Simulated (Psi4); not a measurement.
# C4H4O (furan) at r2SCAN/def2-SVP

Aim: the energy change on altering one bond length of C4H4O (furan) at r2SCAN/def2-SVP, from 2 runs. 

The calculation is run with Psi4 1.11.

2 further runs of the same task are left out: 2 set aside as unsound or not needed.

**What was measured.**

From NIST CCCBDB, for the gas: dipole moment 0.66 D.

How close the calculation comes is told below.

### Step 1. Starting point

C4H4O: 9 atoms, total charge 0, spin state singlet. SMILES: `c1ccoc1`. The coordinates come from a PBE0-D4/def2-TZVP relaxation.

Bond lengths: C1–C2 1.427 Å, C2–C3 1.353 Å, C3–O4 1.351 Å, C1–C5 1.353 Å, O4–C5 1.351 Å, C1–H6 1.078 Å, C2–H7 1.078 Å, C3–H8 1.077 Å, C5–H9 1.077 Å. Some angles: C1–C2–C3 106.0°, C2–C1–C5 106.0°, C2–C3–O4 110.5°, C3–O4–C5 107.0°, C1–C5–O4 110.5°, C1–C2–H7 127.6°, C3–C2–H7 126.5°, C2–C1–H6 127.6°, C5–C1–H6 126.5°, C2–C3–H8 133.4°.

### Step 2. The energy at r2SCAN/def2-SVP

File input.dat:

```
memory 1600 MB

molecule system {
  C      0.281100     0.977400    -0.084000
  C      0.817600    -0.248800    -0.579600
  C     -0.000500    -1.224800    -0.122600
  O     -1.001000    -0.697400     0.616400
  C     -0.817300     0.641100     0.630900
  H      0.663600     1.973100    -0.240900
  H      1.694300    -0.382300    -1.192800
  H     -0.006600    -2.296600    -0.230700
  H     -1.542600     1.212000     1.186300
  symmetry c1
}

set puream true
set e_convergence 1e-09
set d_convergence 1e-08
set scf_type pk
set dft_radial_points 99
set dft_spherical_points 590

e, wfn = energy('r2scan/def2-SVP', return_wfn=True)
oeprop(wfn, 'WIBERG_LOWDIN_INDICES', 'MAYER_INDICES', 'LOWDIN_CHARGES')
```

Run with:

```
$ psi4 -n 1 input.dat output.dat
```

output.dat:

```text
[...]
  Running in c1 symmetry.
[...]
  Nuclear repulsion =  161.791643893696119
[...]
  Multiplicity = 1
[...]
  Nalpha       = 18
  Nbeta        = 18
[...]
    Number of basis functions: 90
[...]
   @RKS iter   1:  -229.42157247921085    1.28727e-01   8.00237e-03 DIIS/ADIIS
[...]
   @RKS iter  12:  -229.72289260831246   -2.27374e-12   1.38459e-09 DIIS
[...]
    Orbital Energies [Eh]
    ---------------------
    Doubly Occupied:
       1A    -19.029217     2A    -10.093834     3A    -10.093826
       4A    -10.046537     5A    -10.046368     6A     -1.071660
       7A     -0.760433     8A     -0.707963     9A     -0.566216
      10A     -0.531672    11A     -0.508446    12A     -0.424117
      13A     -0.413889    14A     -0.377492    15A     -0.367603
      16A     -0.338299    17A     -0.260099    18A     -0.212675
[...]
  @RKS Final Energy:  -229.72289260831246
   => Energetics <=
    Nuclear Repulsion Energy =            161.7916438936961185
    One-Electron Energy =                -630.7216811825187506
    Two-Electron Energy =                 270.8291296103783452
    DFT Exchange-Correlation Energy =     -31.6219849298681908
    Empirical Dispersion Energy =           0.0000000000000000
    VV10 Nonlocal Energy =                  0.0000000000000000
    Total Energy =                       -229.7228926083124634
[...]
 Multipole Moments:
 ------------------------------------------------------------------------------------
     Multipole            Electronic (a.u.)      Nuclear  (a.u.)        Total (a.u.)
 ------------------------------------------------------------------------------------
 L = 1.  Multiply by 2.5417464519 to convert [e a0] to [Debye]
 Dipole X            :         -1.2530843            1.4060030            0.1529187
 Dipole Y            :         -0.8579894            0.9627536            0.1047643
 Dipole Z            :          0.7664047           -0.8599652           -0.0935605
 Magnitude           :                                                    0.2076373
[...]
```

Wall time 44 s (1 thread of Intel Xeon Platinum 8488C (Sapphire Rapids), shared host); peak memory 0.94 GiB.

### Step 3. The distorted shape, same level

File c4h4o.inp:

```
memory 1600 MB

molecule {
  0 1
  C      0.643772     0.691933    -0.361717
  C      1.180272    -0.534267    -0.857317
  C      0.362172    -1.510267    -0.400317
  O     -0.638328    -0.982867     0.338683
  C     -0.454628     0.355633     0.353183
  H      1.026272     1.687633    -0.518617
  H      2.056972    -0.667767    -1.470517
  H      0.356072    -2.582067    -0.508417
  H     -1.542600     1.212000     1.186300
  units angstrom
  symmetry c1
}

set {
  puream true
  e_convergence 1e-09
  d_convergence 1e-08
  scf_type pk
  dft_radial_points 99
  dft_spherical_points 590
}

energy_value, wavefunction = energy('r2scan/def2-SVP', return_wfn=True)
oeprop(wavefunction, 'QUADRUPOLE', 'DIPOLE', 'LOWDIN_CHARGES', title='R2SCAN')
```

Run with:

```
$ psi4 -n 1 c4h4o.inp c4h4o.out
```

c4h4o.out:

```text
[...]
  Running in c1 symmetry.
[...]
  Nuclear repulsion =  159.854791440483240
[...]
  Multiplicity = 1
[...]
  Nalpha       = 18
  Nbeta        = 18
[...]
    Number of basis functions: 90
[...]
   @RKS iter   1:  -229.27709330916250    1.39578e-01   8.58941e-03 ADIIS/DIIS
[...]
   @RKS iter  13:  -229.64328713349909   -5.59908e-12   2.95435e-09 DIIS
[...]
    Orbital Energies [Eh]
    ---------------------
    Doubly Occupied:
       1A    -19.035920     2A    -10.129326     3A    -10.098204
       4A    -10.052454     5A    -10.051361     6A     -1.077805
       7A     -0.765661     8A     -0.704250     9A     -0.570163
      10A     -0.521607    11A     -0.497292    12A     -0.428488
      13A     -0.397225    14A     -0.375412    15A     -0.357025
      16A     -0.319530    17A     -0.264177    18A     -0.215267
[...]
  @RKS Final Energy:  -229.64328713349909
   => Energetics <=
    Nuclear Repulsion Energy =            159.8547914404832397
    One-Electron Energy =                -626.7582305927960533
    Two-Electron Energy =                 268.7397795693361786
    DFT Exchange-Correlation Energy =     -31.4796275505224727
    Empirical Dispersion Energy =           0.0000000000000000
    VV10 Nonlocal Energy =                  0.0000000000000000
    Total Energy =                       -229.6432871334990864
[...]
 Multipole Moments:
 ------------------------------------------------------------------------------------
     Multipole            Electronic (a.u.)      Nuclear  (a.u.)        Total (a.u.)
 ------------------------------------------------------------------------------------
 L = 1.  Multiply by 2.5417464519 to convert [e a0] to [Debye]
 Dipole X            :         -0.8771188            1.0861832            0.2090644
 Dipole Y            :         -1.1622061            1.2144907            0.0522846
 Dipole Z            :          0.4776781           -0.6150625           -0.1373844
 Magnitude           :                                                    0.2555701
 L = 2.  Multiply by 1.3450342976 to convert [e a0^2] to [Debye ang]
 Quadrupole XX       :       -101.5803068           80.3483375          -21.2319692
 Quadrupole XY       :         -1.0720907            0.2391307           -0.8329600
[...]
```

Run time: 46 s. Hardware: 1 thread of Intel Xeon Platinum 8488C (Sapphire Rapids), shared host; peak memory 0.92 GiB.

### Step 4. Summary of results

Level: r2SCAN/def2-SVP.

| quantity | value |
| --- | --- |
| first shape: total energy | -229.72289 Eh |
| first shape: dipole moment | 0.53 D |
| first shape: HOMO energy | -5.79 eV |
| first shape: LUMO energy | -0.36 eV |
| first shape: HOMO–LUMO gap | 5.43 eV |
| distorted shape: total energy | -229.64329 Eh |
| distorted shape: dipole moment | 0.65 D |
| distorted shape: HOMO energy | -5.86 eV |
| distorted shape: LUMO energy | -1.31 eV |
| distorted shape: HOMO–LUMO gap | 4.55 eV |
| energy change with the C5–H9 bond stretched from 1.077 to 1.616 Å | 2.166 eV |

**Reading.** With the C5–H9 bond stretched from 1.077 to 1.616 Å the energy rises by 2.17 eV (50 kcal/mol). The first shape isn't relaxed at this level, so the change isn't measured from a minimum. Experiment gives 0.66 D for the dipole moment (NIST CCCBDB), so the computed value is 0.13 D (20 %) too low.
